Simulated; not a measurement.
# RPA@PBE/aug-cc-pVTZ run of H2O (water)

Aim: the vertical electron affinity of H2O (water) at RPA@PBE/aug-cc-pVTZ, from 2 runs. 

Program for the calculation: unnamed code.

24 further runs of the same task are left out: 24 set aside as unsound or not needed.

**What is known from experiment.**

The water molecule has been measured as vapour, isolated in solid neon, and enclosed singly in $\mathrm{C_{60}}$, where the cage alters its properties.

Infrared absorption of solid $\mathrm{H_2O@C_{60}}$ at 5 K puts the bending fundamental $\nu_2$ at $1569.2\ \mathrm{cm^{-1}}$ for ortho and $1571.0\ \mathrm{cm^{-1}}$ for para water, and the symmetric stretch $\nu_1$ at $3573.2$ and $3573.7\ \mathrm{cm^{-1}}$ respectively [2]. The antisymmetric stretch $\nu_3$, an average of two rovibrational lines, is $3659.6\ \mathrm{cm^{-1}}$ [2]. Combination bands lie at $5205.2$ ($\nu_2+\nu_3$), $6716.6$ ($2\nu_2+\nu_3$, 10 K) and $7065.8\ \mathrm{cm^{-1}}$ ($\nu_1+\nu_3$) [2]. The overtones $2\nu_2$, $3105.5\ \mathrm{cm^{-1}}$ at 10 K, and $2\nu_1$, $7027.0\ \mathrm{cm^{-1}}$, are estimates from para lines less their rotational energy [2]. Relative to free water, the cage lowers the bend and its overtone by 1.6% and the other frequencies by about 2.4% [2]. In solid neon at 6.5 K, a water band in the bending region appears at $1595.9\ \mathrm{cm^{-1}}$ [3]. Anharmonicity places the fundamentals of free water below its harmonic wavenumbers, by roughly $180\ \mathrm{cm^{-1}}$ for the stretches and $50\ \mathrm{cm^{-1}}$ for the bend, and the cage shift is additional.

The caged molecule also absorbs at $110\ \mathrm{cm^{-1}}$ through quantised motion of its centre of mass [2]. Fitted ground-state rotational constants, which absorb translation–rotation coupling, are $A=24.15\pm0.17$, $B=15.3\pm0.8$ and $C=8.48\pm0.07\ \mathrm{cm^{-1}}$ [2]. The dipole moment is $0.50\pm0.05$ D from infrared intensities, against $0.51\pm0.05$ D from earlier dielectric measurements [2]. Both are about a quarter of the free-molecule value, a reduction ascribed to the opposing dipole induced in the cage [2].

For $\mathrm{H_2{}^{17}O}$ vapour at 0.1–0.3 Pa, Lamb-dip spectroscopy gives $216698971.73\pm0.02$ MHz for the $1_{11}\leftarrow0_{00}$ line of the $(200)\leftarrow(000)$ overtone, with hyperfine structure removed [4]. This is a single rovibrational line, not the band origin. The $^{17}\mathrm{O}$ quadrupole coupling constants in the excited (200) state are $\chi_{aa}=-8.86\pm0.09$ and $\chi_{bb}=-1.86\pm0.14$ MHz, with $3\sigma$ uncertainties [4].

Electron impact gives an appearance energy of $12.6\pm0.5$ eV for $\mathrm{H_2O^+}$, measured on residual water from a copper carboxylate sample [5]. Emission from excited $\mathrm{H_2O^+}$ in high bending levels begins at $15.8\pm0.3$ eV, compared with an earlier $15.0\pm0.5$ eV [1]; these are not lowest ionisation energies.

Dissociation to $\mathrm{OH}(A\,^2\Sigma^+)$ has an emission threshold of $9.4\pm0.3$ eV, just above the thermochemical minimum, while an earlier measurement gave $9.0\pm0.3$ eV [1]. The two agree within their uncertainties. Balmer-$\alpha$ emission from the hydrogen fragment starts at $17.74\pm0.3$ eV, and emission from $\mathrm{OH^+}(A\,^3\Pi)$ at about $23.0\pm0.3$ eV [1]. The latter exceeds its thermochemical minimum by more than 1 eV, so it is better read as an onset of detectable emission than as a reaction energy.

Sources

[1] "Diagnostics of collisions between electrons and water molecules in near-ultraviolet and visible wavelengths" (2019, arXiv:1909.08878)
[2] "Infrared spectroscopy of endohedral water in C$_{60}$" (2021, arXiv:2102.06389)
[3] "Separate silicate and carbonaceous solids formed from mixed atomic and molecular species diffusing in neon ice" (2020, arXiv:2002.10728)
[4] "Hyperfine-Resolved Near-Infrared Spectra of H217O" (2021, doi:10.1021/acs.jpca.1c05681)
[5] "Electron interaction with copper(II) carboxylate compounds" (2018, doi:10.3762/bjnano.9.38)

The runs below aren't set against these values.

## (1) Starting point

H2O: 3 atoms, total charge 0, spin state singlet. SMILES: `O`. The coordinates come from a PBE0-D4/def2-TZVP relaxation.

Bond lengths: O1–H2 0.960 Å, O1–H3 0.960 Å. Angles: H2–O1–H3 105.1°.

## (2) A single-point energy at RPA@PBE/aug-cc-pVTZ

Contents of input.yaml:

```yaml
crystal:
  periodic: [false, false, false]
  atoms:
    - {symbol: O, position_ang: [-0.302700, 0.200200, -0.140600]}
    - {symbol: H, position_ang: [0.466500, 0.548400, 0.315300]}
    - {symbol: H, position_ang: [-0.163800, -0.748600, -0.174700]}
basis:
  gaussian:
    orbitals: aug-cc-pVTZ
accuracy: high
hamiltonian:
  xc: {name: PBE}
correlation:
  method: rpa
  frozen_orbitals: {H: 0, O: 1}
```

Launch:

```bash
$ dft run input.yaml --threads 1 --pin off --max-ram 3480MiB --events-out events.jsonl --progress --plain --runs-dir runs
```

Output:

```text
Warning: RAYON_NUM_THREADS=1 ignored (pool sized by the plan → 1); use --threads N
Functional definition: PBE
  name "PBE"
  parameter kappa = 0.804
  parameter beta = 0.06672455060314922
  exchange = pbe_x(kappa = kappa, mu = beta*pi^2/3)
  correlation = pbe_c(beta = beta)
1351 factors; integrals over basis functions are off by at most 2.9e-9 eV
mean field evaluation 1: about -2072.5988 eV, gradient 6.1e1 eV
mean field evaluation 2: about -2072.5989 eV, gradient 6.1e1 eV
mean field evaluation 4: about -2078.2549 eV, gradient 8.4e0 eV
mean field evaluation 8: about -2078.4098 eV, gradient 1.9e-2 eV
mean field evaluation 16: about -2078.4098 eV, gradient 5.1e-9 eV
mean field -2078.40977078 eV, -76.3801502796 hartree, gradient 1.1e-8 eV, S^2 0.000000; 0 other end points of the search recorded, 0 dependent functions left out
1 core orbitals not correlated: weight in the atoms' cores, before any rotation towards them, 1.000 or more for the frozen orbitals, at most 0.000 for the correlated occupied ones
reference -2069.45638657 eV, -76.0511194787 hartree; 4, 4 occupied and 87, 87 virtual orbitals, 1351 factors
Total energy: -2080.75939879 eV, -76.4664975161 hartree
```

Wall time 2.5 s (1 thread of Arm Neoverse V2, shared host); peak memory 0.21 GiB.

## (3) The doublet anion, same level

Contents of molecule.yaml:

```yaml
basis:
  gaussian:
    orbitals: aug-cc-pVTZ
crystal:
  periodic: [false, false, false]
  atoms:
    - {symbol: O, position_ang: [-0.302700, 0.200200, -0.140600]}
    - {symbol: H, position_ang: [0.466500, 0.548400, 0.315300]}
    - {symbol: H, position_ang: [-0.163800, -0.748600, -0.174700]}
correlation:
  method: rpa
  frozen_orbitals: {H: 0, O: 1}
accuracy: high
total_charge: -1
magnetization:
  spin_polarized: true
  initial_magnetization: 1
hamiltonian:
  xc: pbe
```

Launch:

```bash
$ dft run molecule.yaml --threads 1 --pin off --max-ram 3480MiB --events-out events.jsonl --progress --plain --runs-dir runs
```

Output:

```text
Warning: RAYON_NUM_THREADS=1 ignored (pool sized by the plan → 1); use --threads N
Functional definition: PBE
  name "PBE"
  parameter kappa = 0.804
  parameter beta = 0.06672455060314922
  exchange = pbe_x(kappa = kappa, mu = beta*pi^2/3)
  correlation = pbe_c(beta = beta)
1351 factors; integrals over basis functions are off by at most 2.9e-9 eV
mean field evaluation 1: about -2072.9132 eV, gradient 3.6e1 eV
mean field evaluation 2: about -2072.7952 eV, gradient 3.6e1 eV
mean field evaluation 4: about -2077.6581 eV, gradient 8.9e0 eV
mean field evaluation 8: about -2077.9806 eV, gradient 9.1e-2 eV
mean field evaluation 16: about -2077.9807 eV, gradient 5.3e-5 eV
mean field evaluation 32: about -2077.6533 eV, gradient 1.2e0 eV
mean field evaluation 64: about -2077.9923 eV, gradient 1.6e-1 eV
mean field -2077.98065006 eV, -76.3643803840 hartree, gradient 6.4e-8 eV, S^2 0.750096; 4 other end points of the search recorded, 0 dependent functions left out
1 core orbitals not correlated: weight in the atoms' cores, before any rotation towards them, 1.000 or more for the frozen orbitals, at most 0.000 for the correlated occupied ones
reference -2068.61352808 eV, -76.0201450005 hartree; 5, 4 occupied and 86, 87 virtual orbitals, 1351 factors
Total energy: -2080.36553801 eV, -76.4520233995 hartree
```

Wall time 19 s (1 thread of Arm Neoverse V2, shared host); peak memory 0.26 GiB.

## (4) What came out

At RPA@PBE/aug-cc-pVTZ, 1 core orbital frozen:

```
                                         quantity         value
                        singlet H2O: total energy  -76.46650 Eh
    singlet H2O: RPA correlation energy (valence)    -415.4 mEh
                      doublet anion: total energy  -76.45202 Eh
  doublet anion: RPA correlation energy (valence)    -431.9 mEh
 doublet anion: ⟨S²⟩ of the reference determinant         0.750
vertical electron affinity (to the doublet anion)     -0.394 eV
```

What this shows: The anion lies 0.39 eV (38.0 kJ/mol) above the neutral: the electron isn't bound at this level, and such a value depends on the basis.
